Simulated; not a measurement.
Anthracene C14H10: properties by level of theory

Reference values: equilibrium volume per atom 9.51 Å³/atom (measured, temperature not stated, no zero-point or thermal correction, from a published cell, temperature and pressure not stated; as tabulated in Pia et al. (2024), arXiv:2402.13059).

```json
[
 {"level (code)": "PBE", "equilibrium volume per atom (Å³/atom)": "12.67", "enthalpy of formation (eV/atom)": "-0.006"},
 {"level (code)": "PBEsol", "equilibrium volume per atom (Å³/atom)": "(withheld)", "enthalpy of formation (eV/atom)": "0.006"},
 {"level (code)": "PBE0-D3(BJ)", "equilibrium volume per atom (Å³/atom)": "(withheld)", "enthalpy of formation (eV/atom)": "-0.001"}
]
```

**Question.** Complete the blanks.

**Answer.** 
- PBEsol, equilibrium volume per atom (Å³/atom): 10.59
- PBE0-D3(BJ), equilibrium volume per atom (Å³/atom): 9.15

Caveats: the enthalpy of formation is taken against graphite, a semimetal, for which hybrids are sensitive to the k mesh and can open a false gap (PBE0-D3(BJ)), while anthracene itself is an insulator; the cell comes from a level without a dispersion term, which matters for the spacing of layers, chains or molecules (PBE, PBEsol). The program's density-functional and Hartree–Fock values are scalar-relativistic unless marked +SOC, with PAW data made under PBE.

The computed numbers hold no vibrational or temperature effects.
